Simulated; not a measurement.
MoS$_{2}$ in space group P6_3/mmc (No. 194; Mo on 2d, S on 4f) is relaxed with the unnamed program at the PBE+D3(BJ) level (PAW). What lattice parameters of the conventional cell result?

a = 3.149 Å, c = 12.089 Å.

Give the free coordinates with the occupied sites.

In one choice of origin and axes:

| atom | site | symmetry | x | y | z |
|---|---|---|---|---|---|
| Mo | 2d | -6m2 | 0.6667 | 0.3333 | 0.2500 |
| S | 4f | 3m. | 0.3333 | 0.6667 | 0.1205 |

Is it a metal or does it have a gap at this level?

A gap of 0.77 eV, indirect.

Measured, for comparison: gap (eV) 1.23 [bulk 2H; room temperature; as given in Carlos M. O. Bastos, Rafael Besse, Juarez L. F. Da Silva et al., Physical Review Materials (2019), arXiv:1903.08112] against 0.77; a (Å) 3.160 [room temperature; 300 K; as given in arXiv:1605.07067] against 3.149; c (Å) 12.294 [room temperature; 300 K; as given in arXiv:1605.07067] against 12.089. The calculation is for a static lattice.

Symmetry was held in the PBE+D3(BJ) relaxation; phonons on a q-mesh show no instability. The run is not spin-polarised. Scalar-relativistic: spin–orbit coupling is off unless named, which matters more the heavier the elements.

Potentials: the later of the program's two PAW sets.
